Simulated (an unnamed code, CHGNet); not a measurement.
**Formation enthalpy of wurtzite CdSe: levels of theory against measurement**

Reference value: -0.75 eV/atom (measured, 298 K, no zero-point or thermal correction; as tabulated in Zhang et al. (2018), doi:10.1038/s41524-018-0065-z).

| level (code) | value (eV/atom) | difference (eV/atom) |
|---|---|---|
| CHGNet-r²SCAN | -0.736 | +0.014 |
| LDA (unnamed code) | -0.545 | +0.205 |
| PBE (unnamed code) | -0.632 | +0.118 |
| PBE-D4 (unnamed code) | -0.562 | +0.188 |
| r²SCAN (unnamed code) | -0.765 | -0.015 |
| B3LYP (VWN-RPA form) (unnamed code) | -0.800 | -0.050 |
| HSE06 (unnamed code) | -0.759 | -0.009 |
| r²SCANh (unnamed code) | -0.803 | -0.053 |
| Hartree–Fock (unnamed code) | -1.227 | -0.477 |

Once the reference is moved by up to 0.030 eV/atom (a margin picked here for doubts on the reference and the settings, and for temperature and zero-point motion) and values within 0.010 eV/atom count as equal, the nearest can be HSE06 (-0.009 eV/atom), CHGNet-r²SCAN (+0.014 eV/atom), r²SCAN (-0.015 eV/atom), B3LYP (VWN-RPA form) (-0.050 eV/atom) or r²SCANh (-0.053 eV/atom). Farthest off among them: Hartree–Fock (-0.477 eV/atom). Within 0.3 eV/atom: CHGNet-r²SCAN, LDA, PBE, PBE-D4, r²SCAN, B3LYP (VWN-RPA form), HSE06, r²SCANh.

The measured value isn't corrected to a static lattice, so vibrations enter the comparison.  HSE06: exact exchange on metals is sensitive to the k mesh and can open a false gap. HSE06: the run warned that the count of filled bands differs between k points. Each level is taken at its own relaxed cell. Cutoffs differ between the levels. The unnamed code's density-functional and Hartree–Fock values are scalar-relativistic unless marked +SOC, with PAW data made under PBE.

Machine-learned potentials (CHGNet-r²SCAN) are trained on DFT data: a solid inside that data is no test of them.

Differences are worked out from the printed values.

The unnamed code is a quantum-chemistry and plane-wave program.
